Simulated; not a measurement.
**Al₂H (doublet): one geometry, many settings at angle Al2–Al1–H3 = 69.8°**

What do other methods and options give for Al₂H (doublet) at this geometry, and how long do they take?

Computed with an electronic-structure code, Gaussian basis. Level: the settings change from run to run.

12 further runs of the same task are left out: 11 that didn't finish, 1 set aside as unsound or not needed.

**1. The geometry**

The geometry derives from a PBE0/def2-TZVP stationary point (not a proven minimum). One angle is set to the value named; bond lengths are kept.

3 atoms, charge 0, spin multiplicity 2.

Atoms are counted from 1 here; the program's logs count them from 0.

Bond lengths: Al1–Al2 2.677 Å, Al1–H3 1.619 Å. Angles: Al2–Al1–H3 69.8°.

**2. NEVPT2(3,2)/cc-pVDZ**

Contents of in.yaml:

```yaml
crystal:
  periodic: [false, false, false]
  atoms:
    - {symbol: Al, position_ang: [-1.101970, 0.000000, 0.734771]}
    - {symbol: Al, position_ang: [1.093526, 0.000000, -0.796828]}
    - {symbol: H, position_ang: [0.226045, 0.000000, 1.661207]}
basis:
  gaussian: {orbitals: cc-pVDZ, fitting: {mean_field: def2-universal-jkfit}, point_charges: [{charge: -1.00, position_ang: [4.081, -0.336, 0.866]}]}
magnetization: {spin_polarized: false, initial_magnetization: 1}
correlation: {method: sc_nevpt2, electrons: outside_noble_gas, active_space: {window: {electrons: 3, orbitals: 2}}}
scf: {lower_state_search: light}
```

Launch:

```sh
$ dft run in.yaml --threads 1 --pin off --events-out ev --progress --plain --max-ram 2393MiB
```

The log of the run:

```text
Functional definition: HF
  name "HF"
  cite "Fock, Z. Phys. 61, 126 (1930) doi:10.1007/BF01340294"
  parent pbe
  exchange = exact_x
  correlation = 0
274 factors; integrals over basis functions are off by at most 4.1e-1 eV
mean field evaluation 1: about -13179.0014 eV, gradient 8.8e0 eV
mean field evaluation 2: about -13179.6990 eV, gradient 4.5e0 eV
mean field evaluation 4: about -13179.8712 eV, gradient 4.7e-1 eV
mean field evaluation 8: about -13179.8953 eV, gradient 1.0e-1 eV
mean field evaluation 16: about -13179.9664 eV, gradient 5.6e-3 eV
mean field evaluation 32: about -13179.7922 eV, gradient 1.5e0 eV
mean field -13179.96637814 eV, -484.3548306947 hartree, gradient 2.6e-6 eV, S^2 0.750000; 6 other end points of the search recorded, 0 dependent functions left out
reference -13179.96637814 eV, -484.3548306947 hartree; 14, 13 occupied and 27, 28 virtual orbitals, 274 factors
state -13179.96637814 eV, -484.3548306947 hartree
state -13179.96637814 eV, -484.3548306947 hartree; corrected -13182.61338629 eV, -484.4521064499 hartree
WARN: 1 active orbitals are nearly empty or full. The corrections depend on them more than the energy does, and are more stable in an active space without them
Total energy: -13182.61338629 eV, -484.4521064499 hartree
```

It took 8.5 s on 1 thread of Intel Xeon at 2.50GHz, shared host.

From the report: 2 determinants; active occupations 2.00, 1.00. The report marks this result as in doubt.

**3. MRCISD+Q(relaxed)(3,2)/6-31G**

Contents of in.yaml:

```yaml
crystal:
  periodic: [false, false, false]
  atoms:
    - {symbol: Al, position_ang: [-1.101970, 0.000000, 0.734771]}
    - {symbol: Al, position_ang: [1.093526, 0.000000, -0.796828]}
    - {symbol: H, position_ang: [0.226045, 0.000000, 1.661207]}
basis:
  gaussian: {orbitals: 6-31G}
magnetization: {spin_polarized: false, initial_magnetization: 1}
correlation: {method: fic_mrcisd_q_relaxed, electrons: all, active_space: {window: {electrons: 3, orbitals: 2}}}
```

The command is unchanged.

The log of the run, cut to the lines that bear on the results:

```text
Functional definition: HF
  name "HF"
  cite "Fock, Z. Phys. 61, 126 (1930) doi:10.1007/BF01340294"
  parent pbe
[...]
308 factors; integrals over basis functions are off by at most 1.5e-4 eV
[...]
mean field -13177.99117865 eV, -484.2822434523 hartree, gradient 1.6e-6 eV, S^2 0.750000; 9 other end points of the search recorded, 0 dependent functions left out
reference -13177.99117865 eV, -484.2822434523 hartree; 14, 13 occupied and 14, 15 virtual orbitals, 308 factors
state -13177.99117865 eV, -484.2822434523 hartree
contracted CI cycle   1: correlation 0.00000000 eV, 0.0000000000 hartree, residual 9.57e0 eV
contracted CI cycle   2: correlation -2.21524150 eV, -0.0814086234 hartree, residual 2.44e0 eV
contracted CI cycle   3: correlation -2.36625910 eV, -0.0869584179 hartree, residual 6.75e-1 eV
contracted CI cycle   4: correlation -2.38246867 eV, -0.0875541088 hartree, residual 2.31e-1 eV
contracted CI cycle   5: correlation -2.38476082 eV, -0.0876383438 hartree, residual 1.08e-1 eV
contracted CI cycle   6: correlation -2.38529766 eV, -0.0876580721 hartree, residual 5.04e-2 eV
contracted CI cycle   7: correlation -2.38540367 eV, -0.0876619681 hartree, residual 2.09e-2 eV
contracted CI cycle   8: correlation -2.38541767 eV, -0.0876624826 hartree, residual 8.34e-3 eV
contracted CI cycle   9: correlation -2.38541994 eV, -0.0876625659 hartree, residual 3.28e-3 eV
contracted CI cycle  10: correlation -2.38542032 eV, -0.0876625797 hartree, residual 1.47e-3 eV
state -13177.99117865 eV, -484.2822434523 hartree; corrected -13180.65542139 eV, -484.3801525668 hartree
WARN: 1 active orbitals are nearly empty or full. The corrections depend on them more than the energy does, and are more stable in an active space without them
Total energy: -13180.65542139 eV, -484.3801525668 hartree
```

It took 7.5 s on 1 thread of Intel Xeon at 2.50GHz, shared host.

From the report: 2 determinants; active occupations 2.00, 1.00. The report marks this result as in doubt.

**4. BCCD/6-31G**

Contents of in.yaml:

```yaml
crystal:
  periodic: [false, false, false]
  atoms:
    - {symbol: Al, position_ang: [-1.101970, 0.000000, 0.734771]}
    - {symbol: Al, position_ang: [1.093526, 0.000000, -0.796828]}
    - {symbol: H, position_ang: [0.226045, 0.000000, 1.661207]}
basis:
  gaussian: {orbitals: 6-31G}
magnetization: {spin_polarized: true, initial_magnetization: 1}
hamiltonian: {xc: {name: B3LYP}}
correlation: {method: bccd, electrons: outside_noble_gas, diis_vectors: 4}
```

Launched as before.

The log of the run, cut to the lines that bear on the results:

```text
Functional definition: B3LYP
  name "B3LYP"
  cite "Stephens, Devlin, Chabalowski & Frisch, J. Phys. Chem. 98, 11623 (1994) doi:10.1021/j100096a001"
  cite "Becke, Phys. Rev. A 38, 3098 (1988) doi:10.1103/PhysRevA.38.3098"
  cite "Lee, Yang & Parr, Phys. Rev. B 37, 785 (1988) doi:10.1103/PhysRevB.37.785"
  cite "Vosko, Wilk & Nusair, Can. J. Phys. 58, 1200 (1980) doi:10.1139/p80-159"
[...]
308 factors; integrals over basis functions are off by at most 1.5e-4 eV
[...]
mean field -13207.48063666 eV, -485.3659610452 hartree, gradient 7.7e-6 eV, S^2 0.758068; 10 other end points of the search recorded, 0 dependent functions left out
10 core orbitals not correlated: weight in the atoms' cores, before any rotation towards them, 1.000 or more for the frozen orbitals, at most 0.000 for the correlated occupied ones
reference -13177.88776182 eV, -484.2784429539 hartree; 4, 3 occupied and 14, 15 virtual orbitals, 308 factors
second order -1.60867256 eV of doubles, -0.13096492 eV of singles
cycle   1  -2.14306820 eV  change   -4.1e-1 eV  update   7.9e-2
[...]
cycle  14  -2.40823427 eV  change    3.9e-8 eV  update   4.9e-6
Total energy: -13180.29599609 eV, -484.3669439310 hartree
```

Wall time 21 s (1 thread of Intel Xeon at 2.50GHz, shared host).

From the report: ⟨S²⟩ of the determinant 0.758 (pure doublet: 0.75); correlation -2.4082 eV; largest double amplitude 0.08.

**5. CCSD(T) on UHF/6-31G**

Edit in.yaml of step 4 so:

```diff
@@ -9,3 +9,2 @@
 magnetization: {spin_polarized: true, initial_magnetization: 1}
-hamiltonian: {xc: {name: B3LYP}}
-correlation: {method: bccd, electrons: outside_noble_gas, diis_vectors: 4}
+correlation: {method: ccsd_t, electrons: all}
```

Launched as before.

The log of the run, cut to the lines that bear on the results:

```text
Functional definition: HF
  name "HF"
  cite "Fock, Z. Phys. 61, 126 (1930) doi:10.1007/BF01340294"
  parent pbe
[...]
308 factors; integrals over basis functions are off by at most 1.5e-4 eV
[...]
mean field -13178.17017112 eV, -484.2888213040 hartree, gradient 2.4e-6 eV, S^2 0.808610; 24 other end points of the search recorded, 0 dependent functions left out
determinant -13178.17017112 eV, -484.2888213040 hartree, with singles and doubles -13180.54947173 eV, -484.3762589886 hartree
determinant -13177.96888344 eV, -484.2814241184 hartree, with singles and doubles -13180.43807123 eV, -484.3721650960 hartree
determinant -13177.84770338 eV, -484.2769708332 hartree, with singles and doubles -13180.44468073 eV, -484.3724079906 hartree
determinant -13177.82935297 eV, -484.2762964681 hartree, with singles and doubles -13180.48244172 eV, -484.3737956813 hartree
[...]
determinant -13174.97971156 eV, -484.1715740777 hartree, with singles and doubles -13177.41392818 eV, -484.2610298888 hartree
determinant -13178.17017112 eV, -484.2888213040 hartree, with singles and doubles -13180.54878734 eV, -484.3762338380 hartree
determinant -13177.96888344 eV, -484.2814241184 hartree, with singles and doubles -13180.45668208 eV, -484.3728490321 hartree
determinant -13177.84770338 eV, -484.2769708332 hartree, with singles and doubles -13180.46772423 eV, -484.3732548237 hartree
determinant -13177.82935297 eV, -484.2762964681 hartree, with singles and doubles -13180.48206044 eV, -484.3737816695 hartree
reference -13178.17017112 eV, -484.2888213040 hartree; 14, 13 occupied and 14, 15 virtual orbitals, 308 factors
second order -1.61181458 eV of doubles, -0.00000000 eV of singles
cycle   1  -2.37861871 eV  change   -2.5e-6 eV  update   2.4e-6
perturbative correction -0.05332621 eV, -0.0019597020 hartree
Total energy: -13180.60211603 eV, -484.3781936312 hartree
```

Wall time 44 s (1 thread of Intel Xeon at 2.50GHz, shared host).

From the report: ⟨S²⟩ of the determinant 0.809 (pure doublet: 0.75); correlation -2.4319 eV; T1 0.015; largest double amplitude 0.08.

**6. CCSDT/6-31G**

Edit in.yaml of step 5 so:

```diff
@@ -9,2 +9,3 @@
 magnetization: {spin_polarized: true, initial_magnetization: 1}
-correlation: {method: ccsd_t, electrons: all}
+hamiltonian: {xc: {name: r2SCAN}}
+correlation: {method: ccsdt, electrons: valence}
```

Launched as before.

The log of the run, cut to the lines that bear on the results:

```text
Functional definition: r2SCAN
  name "r2SCAN"
  cite "Furness, Kaplan, Ning, Perdew & Sun, J. Phys. Chem. Lett. 11, 8208 (2020) doi:10.1021/acs.jpclett.0c02405"
  cite "Furness, Kaplan, Ning, Perdew & Sun, J. Phys. Chem. Lett. 11, 9248 (2020) doi:10.1021/acs.jpclett.0c03077"
  parent r2scan
[...]
558 factors; integrals over basis functions are off by at most 1.5e-7 eV
[...]
mean field -13204.57482133 eV, -485.2591743016 hartree, gradient 3.5e-6 eV, S^2 0.764828; 11 other end points of the search recorded, 0 dependent functions left out
10 core orbitals not correlated: weight in the atoms' cores, before any rotation towards them, 1.000 or more for the frozen orbitals, at most 0.000 for the correlated occupied ones
reference -13177.90421068 eV, -484.2790474381 hartree; 4, 3 occupied and 14, 15 virtual orbitals, 558 factors
second order -1.61550048 eV of doubles, -0.13046655 eV of singles
cycle   1  -2.14108107 eV  change   -4.0e-1 eV  update   8.4e-2
[...]
cycle  18  -2.48384307 eV  change   -8.3e-7 eV  update   8.3e-7
Total energy: -13180.38805375 eV, -484.3703269873 hartree
```

Run time: 59 s. Hardware: 1 thread of Intel Xeon at 2.50GHz, shared host.

From the report: ⟨S²⟩ of the determinant 0.765 (pure doublet: 0.75); correlation -2.4838 eV; T1 0.024; largest double amplitude 0.09. The orbitals are Kohn-Sham ones, so correlation energy and T1 don't compare with those on Hartree-Fock orbitals.

**7. The runs in one table**

Where basis and cores are those of an earlier FCI/6-31G run (-13180.4500 eV), and the state is the same kind, the miss against it is given. † marks a result that the program doubts.

```tsv
level	correlated	functions	energy (eV)	from FCI (meV)	time
NEVPT2(3,2)/cc-pVDZ (beside a point charge) †	outside noble gas	41	-13182.6134		8.5 s
MRCISD+Q(relaxed)(3,2)/6-31G †	all	28	-13180.6554		7.5 s
BCCD/6-31G (on B3LYP orbitals)	outside noble gas	28	-13180.2960	154.0	21 s
CCSD(T) on UHF/6-31G	all	28	-13180.6021		44 s
CCSDT/6-31G (on r2SCAN orbitals)	valence	28	-13180.3881	62.0	59 s
```

**8. Results**

| quantity | value |
| --- | --- |
| runs | 5 |
| quickest | MRCISD+Q(relaxed)(3,2)/6-31G †, 7.5 s |
| slowest | CCSDT/6-31G (on r2SCAN orbitals), 59 s |

Total energies in different bases, with other cores or another treatment of relativity can't be set against each other. CCSDT/6-31G (on r2SCAN orbitals) took 8 times as long as MRCISD+Q(relaxed)(3,2)/6-31G †; the jobs differ in more than the method. Among the correlated runs with a miss given, it spans +62 to +154 meV. Cores frozen from Kohn-Sham orbitals shift the total energy.
